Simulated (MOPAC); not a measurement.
# MNDO run of SiH3 (silyl radical)

What is the adiabatic ionisation energy of SiH3 (silyl radical) at MNDO? 

The results are computed with MOPAC 23.2.5.

6 further runs of the same task are left out: 6 set aside as unsound or not needed.

**The experiment to reproduce.**

NIST CCCBDB quotes, for the gas: adiabatic ionisation energy 8.14 eV.

How close the calculation comes is told below.

### Step 1. Starting point

SiH3 has 4 atoms, charge 0, and is taken as a doublet. As SMILES, `[SiH3]`. All atoms were displaced at random from a relaxed shape. The run starts from this shape.

Bond lengths: Si1–H2 1.485 Å, Si1–H3 1.498 Å, Si1–H4 1.468 Å. Angles: H2–Si1–H3 110.7°, H2–Si1–H4 110.5°, H3–Si1–H4 110.5°.

### Step 2. A structure relaxation at MNDO

Input file calc.mop:

```
MNDO MULLIK CYCLES=300 BONDS GNORM=0.02 DISP UHF AUX(PRECISION=6) T=10M THREADS=1
MNDO optimise

Si     0.306501 +1    -0.022320 +1    -0.174047 +1
H      0.547789 +1     0.669012 +1     1.117885 +1
H     -0.218845 +1    -1.406391 +1     0.055283 +1
H     -0.624190 +1     0.750726 +1    -1.004969 +1
```

Run with:

```sh
mopac calc.mop
```

calc.out:

```text
MOPAC v23.2.5
MNDO CALCULATION RESULTS
[...]
 *  GNORM      - EXIT WHEN GRADIENT NORM DROPS BELOW 0.020
[...]
           Empirical Formula: H3 Si  =     4 atoms
      MOLECULAR POINT GROUP   :   C1
[...]
 CYCLE:     1 TIME:   0.000 TIME LEFT: 10.00M  GRAD.:    91.111 HEAT:  44.36923
[...]
 CYCLE:    15 TIME:   0.000 TIME LEFT: 10.00M  GRAD.:     0.018 HEAT:  36.02076
[...]
     SCF FIELD WAS ACHIEVED
[...]
                              SUM =         36.02076 KCAL/MOL = FINAL HEAT OF FORMATION
          TOTAL ENERGY            =       -128.47455 EV
          ELECTRONIC ENERGY       =       -244.25683 EV
          CORE-CORE REPULSION     =        115.78228 EV
          COSMO AREA              =         79.74 SQUARE ANGSTROMS
          COSMO VOLUME            =         65.31 CUBIC ANGSTROMS
          GRADIENT NORM           =          0.01785          =       0.00892 PER ATOM
          IONIZATION POTENTIAL    =          7.210160 EV
          ALPHA SOMO LUMO (EV)    =         -7.210  2.545
          BETA  SOMO LUMO (EV)    =        -11.800  0.697
          NO. OF ALPHA ELECTRONS  =          4
          NO. OF BETA  ELECTRONS  =          3
          MOLECULAR WEIGHT        =         31.1092         POINT GROUP:  C3v
[...]
                             CARTESIAN COORDINATES
   1   Si        0.263582640    -0.021291852    -0.148770514
   2    H        0.592025773     0.623834229     1.017335217
   3    H       -0.131631909    -1.325328744     0.015575261
   4    H       -0.529083911     0.709414161    -0.998140119
           Empirical Formula: H3 Si  =     4 atoms
      MOLECULAR POINT GROUP   :   C3v
[...]
              NET ATOMIC CHARGES AND DIPOLE CONTRIBUTIONS
  ATOM NO.   TYPE          CHARGE      No. of ELECS.   s-Pop       p-Pop
    1         Si           0.913364        3.0866     1.15757     1.92907
    2          H          -0.304446        1.3044     1.30445
    3          H          -0.304458        1.3045     1.30446
    4          H          -0.304460        1.3045     1.30446
 DIPOLE           X         Y         Z       TOTAL
 POINT-CHG.     1.257    -0.105    -0.703     1.444
 HYBRID        -1.063     0.089     0.595     1.222
 SUM            0.194    -0.016    -0.108     0.223
[...]
                    (S**2)  =    0.752036
[...]
 * JOB ENDED NORMALLY *
[...]
```

Wall time 0.04 s (1 thread of Arm Neoverse N1, shared host).

Step by step:

```
step  energy from the first frame kept (eV)  largest force (eV/Å)
   0                                 0.0000                2.1894
   1                                -0.2642                2.2956
   2                                -0.3181                1.0083
   3                                -0.3457                0.4313
   4                                -0.3504                0.3670
   5                                -0.3581                0.2511
   6                                -0.3610                0.1045
   7                                -0.3616                0.0433
   8                                -0.3618                0.0329
   9                                -0.3620                0.0146
  10                                -0.3620                0.0030
  11                                -0.3620                0.0022
  12                                -0.3620                0.0025
  13                                -0.3620                0.0011
  14                                -0.3620                0.0005
```

After the run. Bond lengths: Si1–H2 1.373 Å, Si1–H3 1.372 Å, Si1–H4 1.372 Å. Angles: H2–Si1–H3 114.4°, H2–Si1–H4 114.4°, H3–Si1–H4 114.4°.

### Step 3. The singlet cation: a structure relaxation at MNDO

Input file run.mop:

```
MNDO CHARGE=1 GNORM=0.05 CYCLES=300 DISP AUX(PRECISION=9) THREADS=1
H3Si

Si     0.263583 +1    -0.021292 +1    -0.148771 +1
H      0.592026 +1     0.623834 +1     1.017335 +1
H     -0.131632 +1    -1.325329 +1     0.015575 +1
H     -0.529084 +1     0.709414 +1    -0.998140 +1
```

Run with:

```sh
mopac run.mop
```

run.out:

```text
MOPAC v23.2.5
MNDO CALCULATION RESULTS
[...]
 *  GNORM      - EXIT WHEN GRADIENT NORM DROPS BELOW 0.050
[...]
           Empirical Formula: H3 Si  =     4 atoms
      MOLECULAR POINT GROUP   :   C3v
[...]
 CYCLE:     1 TIME:   0.000 TIME LEFT:  2.00D  GRAD.:    74.199 HEAT:  200.6878
[...]
 CYCLE:    12 TIME:   0.000 TIME LEFT:  2.00D  GRAD.:     0.035 HEAT:  190.7462
[...]
     SCF FIELD WAS ACHIEVED
[...]
                              SUM =        190.74616 KCAL/MOL = FINAL HEAT OF FORMATION
          TOTAL ENERGY            =       -121.76502 EV
          ELECTRONIC ENERGY       =       -239.27248 EV
          CORE-CORE REPULSION     =        117.50747 EV
          COSMO AREA              =         80.11 SQUARE ANGSTROMS
          COSMO VOLUME            =         65.63 CUBIC ANGSTROMS
          GRADIENT NORM           =          0.03534          =       0.01767 PER ATOM
          IONIZATION POTENTIAL    =         19.025214 EV
          HOMO LUMO ENERGIES (EV) =        -19.025 -6.485
          NO. OF FILLED LEVELS    =          3
          MOLECULAR WEIGHT        =         31.1092         POINT GROUP:  D3h
[...]
                             CARTESIAN COORDINATES
   1   Si        0.159772334    -0.012588033    -0.090612129
   2    H        0.796437089     0.611357838     0.910300604
   3    H        0.051983205    -1.348528085    -0.086918547
   4    H       -0.369118146     0.699143050    -1.095619091
           Empirical Formula: H3 Si  =     4 atoms
      MOLECULAR POINT GROUP   :   D3h
[...]
              NET ATOMIC CHARGES AND DIPOLE CONTRIBUTIONS
  ATOM NO.   TYPE          CHARGE      No. of ELECS.   s-Pop       p-Pop
    1         Si           1.912190        2.0878     1.10363     0.98418
    2          H          -0.304010        1.3040     1.30401
    3          H          -0.304090        1.3041     1.30409
    4          H          -0.304090        1.3041     1.30409
 DIPOLE           X         Y         Z       TOTAL
 POINT-CHG.     0.000     0.001     0.001     0.001
 HYBRID        -0.000    -0.000    -0.000     0.000
 SUM            0.000     0.001     0.001     0.001
[...]
 * JOB ENDED NORMALLY *
[...]
```

Wall time 0.04 s (1 thread of Arm Neoverse N1, shared host).

Step by step:

```
step  energy from the first frame kept (eV)  largest force (eV/Å)
   0                                 0.0000                2.7413
   1                                -0.0826                3.2928
   2                                -0.2866                1.4980
   3                                -0.4030                0.4714
   4                                -0.4164                0.3461
   5                                -0.4257                0.1734
   6                                -0.4299                0.1767
   7                                -0.4309                0.0754
   8                                -0.4310                0.0211
   9                                -0.4311                0.0137
  10                                -0.4311                0.0079
  11                                -0.4311                0.0011
```

After the run. Bond lengths: Si1–H2 1.340 Å, Si1–H3 1.340 Å, Si1–H4 1.340 Å. Angles: H2–Si1–H3 120.0°, H2–Si1–H4 120.0°, H3–Si1–H4 120.0°.

### Step 4. What came out

At MNDO:

```
                                                               quantity           value
                                   run 1, MNDO: total energy at the end     -4.72135 Eh
                                             run 1, MNDO: dipole moment          0.22 D
                                run 1, MNDO: HOMO energy (over α and β)        -7.21 eV
                                run 1, MNDO: LUMO energy (over α and β)         0.70 eV
                                         run 1, MNDO: heat of formation   36.0 kcal/mol
                                                      run 1, MNDO: ⟨S²⟩           0.752
                                singlet cation: total energy at the end     -4.47478 Eh
                                            singlet cation: HOMO energy       -19.02 eV
                                            singlet cation: LUMO energy        -6.49 eV
                                          singlet cation: HOMO–LUMO gap        12.54 eV
                                      singlet cation: heat of formation  190.7 kcal/mol
adiabatic ionisation energy (to the singlet cation, no zero-point term)        6.710 eV
```

What this shows: The adiabatic ionisation energy (to the singlet cation, no zero-point term) is 6.71 eV (155 kcal/mol). The measured adiabatic value is 8.14 eV (NIST CCCBDB), which includes the change in zero-point energy. The optimisation (run 1, MNDO) took 14 steps and changed the energy by -0.362 eV. The optimisation (singlet cation) took 11 steps and changed the energy by -0.431 eV.
